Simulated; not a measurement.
**CHN: geometry optimisation in Python**

A script is to give a geometry optimisation; the system is CHN.

Program: an electronic-structure code through its Python package. Level of theory: MP2/6-31G*. These are calculated values, not measurements.

## Step 1: The system

Bond lengths: C1–N2 1.170 Å, N2–H3 1.019 Å. Angles: C1–N2–H3 180.0°.

No structure file is read: the coordinates are typed or built in the script.

## Step 2: Script

Contents of opt_chn.py:

```python
# -*- coding: utf-8 -*-
"""Minimum-energy structure of CHN."""

import dft as az
import numpy as np

BASIS = "6-31G*"
LEVEL = "mp2"

chn = (
    az.Crystal.molecule()
    .atom("C", (1.1035, 0.1894, 0.0))
    .atom("N", (-0.0497, -0.0085, 0.0))
    .atom("H", (-1.0538, -0.1809, 0.0))
)

job = chn.calculation().basis(gaussian=BASIS).correlation(LEVEL)
symbols = [site.symbol for site in chn.cartesian_sites]
start = np.array([site.position_ang for site in chn.cartesian_sites], dtype=float)
def progress(event):
    if event["event"] == "relax_step":
        row = event["data"]
        print(f"step {row['step']:3d}  E = {row['lagrangian_ev']:.6f} eV  largest force component {row['allowed_force_max_ev_ang']:.4f} eV/A")


report = job.relax(force_tolerance=0.02, max_steps=100).session().plan().execute(on_event=progress).report
end = np.array(report["positions_ang"])

print("reference energy %16.6f eV" % report["reference_energy_ev"])
print("total energy     %16.6f eV" % report["free_energy_ev"])
print("occupied orbitals outside the frozen core (up, down):", report["n_occupied"], " frozen:", report["n_frozen"], " virtual:", report["n_virtual"])

print("final positions (A) and the move of each atom")
for symbol, xyz, old in zip(symbols, end, start):
    print(f"{symbol:2s} {xyz[0]:10.5f} {xyz[1]:10.5f} {xyz[2]:10.5f}   {np.linalg.norm(xyz - old):7.4f}")

charges = report["charge_distribution"]
print("dipole moment", round(4.803205 * float(np.linalg.norm(charges["dipole_moment_e_ang"])), 3), "D")
print("Mulliken:", [(s, round(q, 3)) for s, q in zip(symbols, charges["mulliken_charges_e"])])
```

## Step 3: What the engine is handed

The engine receives this input:

```yaml
crystal:
  periodic: [false, false, false]
  atoms:
    - { symbol: C, position_ang: [1.1035, 0.1894, 0.0] }
    - { symbol: "N", position_ang: [-0.0497, -0.0085, 0.0] }
    - { symbol: H, position_ang: [-1.0538, -0.1809, 0.0] }
basis:
  gaussian:
    orbitals: "6-31G*"
correlation:
  method: mp2
relax:
  f_tol: 0.02
  max_steps: 100
```

## Step 4: Launch

Command:

```
python opt_chn.py
```

**Question.** What results will this script give? Wanted: total energy; dipole moment; moves of the relaxation; energy gained; last largest force component.

As calculated:

```
                    quantity          value
                total energy  -2534.0751 eV
               dipole moment         3.19 D
     moves of the relaxation              2
               energy gained       0.022 eV
last largest force component    0.0063 eV/Å
```

In words: The relaxation took 2 moves; the largest shift is 0.011 Å, of atom 2 (N). Against the measured dipole moment of CHN, 3.05 D (NIST CCCBDB Release 22 (SRD 101), experimental dipoles), the calculated 3.19 D is off by +4.5 %. The end point is the stationary point reached from this start; no frequency run checks that it is a minimum, and the basis set is modest.

**Sources of the measured values.**

For gaseous hydrogen isocyanide in its ground vibrational state, the rotational constant B of HN¹³C is 43545.6000 ± 0.0047 MHz (one standard deviation), from a fit that combines the J = 1–0 frequency observed in the dark cloud LDN 1512 with laboratory data [1]. Hyperfine structure in the same astronomical transition gives ¹⁴N quadrupole couplings eQq of 272.5 ± 5.1 kHz for HN¹³C, with the other hyperfine parameters held fixed, and 288.2 ± 7.1 kHz for DNC [1]. An earlier laboratory value for HNC, quoted in the same paper, is 264.5 ± 4.6 kHz, which agrees with that for HN¹³C within the uncertainties [1]. Deuteration alters the zero-point averaging, which may explain part of the higher DNC value. The deuterium coupling in DNC is 265.9 ± 8.3 kHz [1].

A weak emission band near 3650 cm⁻¹, recovered by spectral reconstruction after photolysis of methyl cyanoformate at 193 nm, is tentatively assigned to the N–H stretch [2]. Anharmonicity places this fundamental roughly 170 cm⁻¹ below the harmonic wavenumber. The N–C stretch lies at 2027.6 cm⁻¹ in solid argon at 5 K, with a matrix-site variant at 2023.5 cm⁻¹ that weakens on annealing [4]. Circumstellar HNC around V4334 Sgr absorbs at 21.61 µm [3], a position that matches the bending fundamental, near 460 cm⁻¹.

Sources

[1] "Hyperfine structure in the J = 1-0 transitions of DCO+, DNC, and HN13C: astronomical observations and quantum-chemical calculations" (2009, arXiv:0909.0390)
[2] "Predissociation of methyl cyanoformate: The HCN and HNC channels" (2016, arXiv:1606.06230)
[3] "The infrared view of dust and molecules around V4334 Sgr (Sakurai's Object): a 20-year retrospective" (2020, arXiv:2002.00907)
[4] "Cyanides, Isocyanides, and Hydrides of Zn, Cd and Hg from Metal Atom and HCN Reactions: Matrix Infrared Spectra and Electronic Structure Calculations" (2021, doi:10.1002/cphc.202100011)

From NIST CCCBDB Release 22 (SRD 101), experimental dipoles, for the gas of CHN: dipole moment 3.05 D.

Of two timed runs behind this (inputs of 3 atoms), the shorter took 0.59 s of wall time and the longer 1 s, on one thread of Intel Xeon 6975P-C (Granite Rapids). The hosts were shared with other jobs. The program was a development build.
